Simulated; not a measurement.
According to the unnamed program at the PBEsol level (PAW), KCl in the rock salt structure (Fm-3m) relaxes to a = 6.243 Å. K has 6 nearest neighbours from 3.12 Å (octahedral); Cl has 6 nearest neighbours from 3.12 Å (octahedral). Against the elements it lies at -1.95 eV/atom, with no fitted shifts.

The Kohn–Sham gap is 5.10 eV (direct). The valence maximum lies at Γ and the conduction minimum at Γ. The screened hybrid HSE06 puts the gap at 6.59 eV. The electron mass is 0.43 mₑ (isotropic).

The bulk modulus is 184 kbar. The relaxed-ion elastic constants in GPa are C11 = 43.1, C12 = 6.1, C44 = 6.5. The elastic constants imply a Debye temperature near 235 K. Perturbation theory gives ε∞ = 2.38. Born charges are K +1.12, Cl -1.12 e.

Measured, for comparison: gap (eV) 8.50 [temperature not stated; as given in David Koller, Peter Blaha, Fabien Tran, Journal of Physics Condensed Matter (2013), arXiv:1304.4470] against 5.10; HSE06 6.59; a (Å) 6.248 [0 K or low temperature; as given in Klaus Doll, Hermann Stoll, Physical review. B, Condensed matter (1997), arXiv:cond-mat/9707218] against 6.243; B₀ (GPa) 19.7 [0 K or low temperature; 4 K; as given in Klaus Doll, Hermann Stoll, Physical review. B, Condensed matter (1997), arXiv:cond-mat/9707218] against 18.4. The calculation is for a static lattice.

The PBEsol relaxation kept the symmetry of its start. The references are the lowest solids computed at this level, not always the standard phases (solids in place of the gases).

Potentials: the later of the program's two PAW sets.
